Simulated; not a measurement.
GeS (Pnma, No. 62), treated with r²SCAN-D4 (PAW).

Run with plane-wave cutoff 560 eV, 16×14×6 k mesh (along the axes of the cell as run), Fermi–Dirac smearing 0.05 eV, scalar-relativistic PAW data made under PBE.

Shape and atoms are relaxed at each volume.

The direct gap at Γ against volume; x = 100 ln(V/21.249 Å³). One gap is withheld.

```csv
V (Å³/atom),x,gap (eV)
20.399,-4.08,1.268
20.824,-2.02,1.293
21.249,0.00,1.320
21.674,1.98,1.341
22.099,3.92,?
```

Fit a straight line to the rows shown, give the volume deformation potential and predict the withheld gap.

Means of the 4 rows: x̄ = -1.030, ȳ = 1.3055 eV. Σ(x − x̄)(y − ȳ) = 0.2485 and Σ(x − x̄)² = 20.404, so the slope is 0.0122 eV per unit of x, and dE_g/d ln V = 1.2 eV. At x = 3.92: 1.3055 + (0.0122) × (3.92 − (-1.030)) = 1.366 eV. The run gives 1.367 eV, 0.001 eV above the line.

Measured, for comparison: band gap 1.65 eV (room temperature, not corrected to a static lattice, our sources range from 1.58 to 1.65; as tabulated in Setten et al. (2017), arXiv:1709.07349).

Spin–orbit coupling is not included.

Note: the bulk modulus comes from volumes at which shape and atoms were relaxed.
